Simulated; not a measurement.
We consider B20 (FeSi-type) RuSi, described by PBEsol-D3(BJ) (plane waves, PAW).

Run with plane-wave cutoff 520 eV, 8×8×8 k mesh, Fermi–Dirac smearing 0.01 eV, no spin polarisation, scalar-relativistic PAW data made under PBE.

Computed at the level's own relaxed cell.

**Question.** Predict the band gap, smallest direct gap on the k points sampled and direct gap at Γ.

**Answer.** 
- band gap = 0.25 eV
- smallest direct gap on the k points sampled = 0.34 eV
- direct gap at Γ = 1.42 eV

Measured, for comparison: band gap 0.28 ± 0.03 eV (temperature not stated, no zero-point or thermal correction, resistivity; middle of the range; as tabulated in Tomczak (2018), arXiv:1802.07220).

Note: the bulk modulus comes from volumes at which shape and atoms were relaxed.

Spin–orbit coupling is not included.

The program is a first-principles code.
